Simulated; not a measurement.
**C₂H₃O₂−: inputs that go wrong**

Aim: try 3 inputs for C₂H₃O₂− as typed, read how each ends, and find what has to change.

Program: an electronic-structure code, Gaussian basis. Level of theory: the settings change from run to run. These are calculated values, not measurements.

## Step 1: The molecule

The geometry comes from an earlier relaxation with PBE0-D4 in a triple-zeta def2 set; it is a stationary point, not always the lowest conformer.

SMILES `CC(=O)[O-]`, 7 atoms, charge -1, spin multiplicity 1.

Atoms are counted from 1 here; the program's logs count them from 0.

Bond lengths: C1–C2 1.551 Å, C1–H5 1.093 Å, C1–H6 1.093 Å, C1–H7 1.096 Å, C2–O3 1.249 Å, C2–O4 1.249 Å. Angles: C2–C1–H5 111.3°, C2–C1–H6 110.9°, C2–C1–H7 108.4°, H5–C1–H6 110.5°, H5–C1–H7 108.0°, H6–C1–H7 107.6°, C1–C2–O3 115.4°, C1–C2–O4 115.7°, O3–C2–O4 128.8°.

## Step 2: Attempt 1

The input, in.yaml:

```yaml
crystal:
  periodic: [false, false, false]
  atoms:
    - {symbol: C, position_ang: [-0.330922, 0.543707, -0.162517]}
    - {symbol: C, position_ang: [0.477776, -0.726735, 0.207016]}
    - {symbol: O, position_ang: [0.854513, -0.795457, 1.396377]}
    - {symbol: O, position_ang: [0.642119, -1.552776, -0.715750]}
    - {symbol: H, position_ang: [-0.276312, 0.751403, -1.234251]}
    - {symbol: H, position_ang: [0.014847, 1.407288, 0.412100]}
    - {symbol: H, position_ang: [-1.382011, 0.372570, 0.097026]}
basis:
  gaussian: {orbitals: aug-cc-pVDZ}
total_charge: -1
hamiltonian: {xc: {name: B3LYP-D3}, pseudopotentials: {relativity: scalar}}
output: {forces: true}
```

The run is started by

```
dft run in.yaml --threads 4 --pin off --events-out ev --progress --plain --max-ram 10444MiB
```

Log:

```text
Error: YAML parse error: error: line 14 column 19: hamiltonian.xc: no functional is named "B3LYP-D3"; the names, which are not case-sensitive, are SVWN5, SPW92, PBE, PBE0, PBEsol, revPBE, revPBE0, RPBE, rPW86-PBE, HSE06, wPBEh, LC-wPBE, HISS, HF, BLYP, B3LYP, B3LYP5, BHLYP, CAM-B3LYP, r2SCAN, r2SCANh, r2SCAN0, r2SCAN50, B97, wB97, wB97X, wB97X-V, B97M-V, wB97M-V, B2PLYP, B2GP-PLYP, PBE0-DH, PBE-QIDH
  --> <input>:14:19
   |
12 |   gaussian: {orbitals: aug-cc-pVDZ}
13 | total_charge: -1
14 | hamiltonian: {xc: {name: B3LYP-D3}, pseudopotentials: {relativity: scalar}}
   |                   ^ hamiltonian.xc: no functional is named "B3LYP-D3"; the names, which are not case-sensitive, are SVWN5, SPW92, PBE, PBE0, PBEsol, revPBE, revPBE0, RPBE, rPW86-PBE, HSE06, wPBEh, LC-wPBE, HISS, HF, BLYP, B3LYP, B3LYP5, BHLYP, CAM-B3LYP, r2SCAN, r2SCANh, r2SCAN0, r2SCAN50, B97, wB97, wB97X, wB97X-V, B97M-V, wB97M-V, B2PLYP, B2GP-PLYP, PBE0-DH, PBE-QIDH
15 | output: {forces: true}
   |
```

Wall time 0.05 s (4 threads of Arm Neoverse V1, shared host).

**Diagnosis.** The program refused the input. The method's name isn't one that the program takes here. Fix: name a functional that the program knows.

## Step 3: Attempt 2

The input, in.yaml:

```yaml
crystal:
  periodic: [false, false, false]
  atoms:
    - {symbol: C, position_ang: [-0.304448, 0.500210, -0.149516]}
    - {symbol: C, position_ang: [0.439554, -0.668596, 0.190454]}
    - {symbol: O, position_ang: [0.786152, -0.731820, 1.284667]}
    - {symbol: O, position_ang: [0.590750, -1.428554, -0.658490]}
    - {symbol: H, position_ang: [-0.254207, 0.691291, -1.135511]}
    - {symbol: H, position_ang: [0.013659, 1.294705, 0.379132]}
    - {symbol: H, position_ang: [-1.271450, 0.342764, 0.089263]}
basis:
  gaussian: {orbitals: cc-pVTZ}
total_charge: -1
hamiltonian: {xc: {name: HF}}
correlation: {active_space: {window: {electrons: 40, orbitals: 30}}}
output: {forces: true}
```

Same command.

Log:

```text
Functional definition: HF
  name "HF"
  cite "Fock, Z. Phys. 61, 126 (1930) doi:10.1007/BF01340294"
  parent pbe
  exchange = exact_x
  correlation = 0
942 factors; integrals over basis functions are off by at most 9.5e-4 eV
mean field evaluation 1: about -6181.7824 eV, gradient 3.5e1 eV
mean field evaluation 2: about -6181.7854 eV, gradient 3.5e1 eV
mean field evaluation 4: about -6184.2470 eV, gradient 3.3e0 eV
mean field evaluation 8: about -6184.2824 eV, gradient 2.3e-4 eV
mean field -6184.28240884 eV, -227.2681866675 hartree, gradient 2.9e-6 eV, S^2 0.000000; 0 other end points of the search recorded, 0 dependent functions left out
reference -6184.28240884 eV, -227.2681866675 hartree; 16, 16 occupied and 146, 146 virtual orbitals, 942 factors
Error: 40 electrons in 30 orbitals form no window around the highest filled level of the reference
```

It took 0.75 s on 4 threads of Arm Neoverse V1, shared host.

What is wrong: It ended in an error. The active space doesn't fit the electrons. Its coordinates are also moved off the relaxed structure. To mend it, choose a window whose electrons and orbitals fit the reference.

## Step 4: Attempt 3

The input, in.yaml:

```yaml
crystal:
  periodic: [false, false, false]
  atoms:
    - {symbol: C, position_ang: [-0.189915, 0.597965, -0.188804]}
    - {symbol: C, position_ang: [0.360921, -0.723570, -0.009487]}
    - {symbol: O, position_ang: [0.719555, -0.581290, 1.368549]}
    - {symbol: O, position_ang: [0.485343, -1.378619, -0.689477]}
    - {symbol: H, position_ang: [-0.169697, 0.863546, -1.348275]}
    - {symbol: H, position_ang: [-0.171269, 1.469781, 0.496468]}
    - {symbol: H, position_ang: [-1.552964, 0.425533, -0.103708]}
basis:
  gaussian: {orbitals: def2-TZVPD}
total_charge: -1
hamiltonian: {xc: {name: B2PLYP}, dispersion: rvv10}
scf: {lower_state_search: light}
```

Launched as before.

Log:

```text
Error: invalid value for `hamiltonian.dispersion`: this functional's text states its nonlocal part
```

Run time: 0.05 s. Hardware: 4 threads of Arm Neoverse V1, shared host.

What is wrong: The program refused the input. The dispersion term doesn't go with the functional. Its coordinates are also moved off the relaxed structure. Cure: leave the dispersion key out, or pick one that has parameters for this functional.

## Step 5: How the tries ended

```tsv
attempt	level	ended	cause	time
1	B3LYP-D3/aug-cc-pVDZ	refused	the method's name isn't one that the program takes here	0.05 s
2	HF/cc-pVTZ	stopped by an error	the active space doesn't fit the electrons	0.75 s
3	B2PLYP/def2-TZVPD	refused	the dispersion term doesn't go with the functional	0.05 s
```

In words: 2 refused, 1 stopped by an error. A refusal costs next to no computing time.
